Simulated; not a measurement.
System: rock-salt BaSe. Method: rVV10 (PAW).

Settings: plane-wave cutoff 520 eV, 10×10×10 k mesh, Fermi–Dirac smearing 0.01 eV, scalar-relativistic PAW data made under PBE.

Computed points:

| V (Å³/atom) | E − E_lowest (meV/atom) | P (GPa) |
|---|---|---|
| 34.580 | 17.98 | 2.759 |
| 35.316 | 7.69 | 1.738 |
| 36.051 | 1.86 | 0.822 |
| 36.787 | 0.00 | 0.001 |
| 37.523 | 1.72 | -0.736 |
| 38.258 | 6.65 | -1.398 |
| 38.994 | 14.45 | -1.991 |

Question: Estimate the bulk modulus from the pressures at 36.051 and 37.523 Å³/atom, and compare it with a fit to all energies.

Answer: B = −V dP/dV. Between V = 36.051 and 37.523 Å³/atom, dP/dV = (-0.736 − (0.822))/(37.523 − 36.051) = -1.06 GPa per Å³/atom; at the midpoint 36.787 Å³/atom this gives B ≈ 38.9 GPa. The third-order Birch–Murnaghan fit gives V0 = 36.788 Å³/atom, B0 = 38.9 GPa, B′ = 4.4, which lies within 1 % of that estimate.

Measured, for comparison: equilibrium volume per atom 35.85 Å³/atom (room temperature, no zero-point or thermal correction; as tabulated in Lucero et al. (2012), arXiv:1111.4515). Computed (rounded) less measured: equilibrium volume per atom +2.6 %.

Spin–orbit coupling is not included.

Computed values are for the static lattice.
